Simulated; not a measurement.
System: rock-salt RbF. Method: rVV10 (PAW).

Settings: plane-wave cutoff 520 eV, 10×10×10 k mesh, Fermi–Dirac smearing 0.01 eV, scalar-relativistic PAW data made under PBE.

Computed points:

```tsv
V (Å³/atom)	E − E_lowest (meV/atom)	P (GPa)
20.949	9.05	2.313
21.395	3.85	1.445
21.840	0.92	0.677
22.286	0.00	-0.003
22.732	0.86	-0.605
23.178	3.30	-1.139
23.623	7.14	-1.611
```

Task: Estimate the bulk modulus from the pressures at 21.840 and 22.732 Å³/atom, and compare it with a fit to all energies.

Result: B = −V dP/dV. Between V = 21.840 and 22.732 Å³/atom, dP/dV = (-0.605 − (0.677))/(22.732 − 21.840) = -1.44 GPa per Å³/atom; at the midpoint 22.286 Å³/atom this gives B ≈ 32.0 GPa. The third-order Birch–Murnaghan fit gives V0 = 22.284 Å³/atom, B0 = 32.0 GPa, B′ = 5.1, which lies within 1 % of that estimate.

Measured, for comparison: bulk modulus 30.1 GPa (4 K, zero-point motion not removed; as tabulated in Doll and Stoll (1998), arXiv:cond-mat/9801031). Computed (rounded) less measured: bulk modulus +6 %.
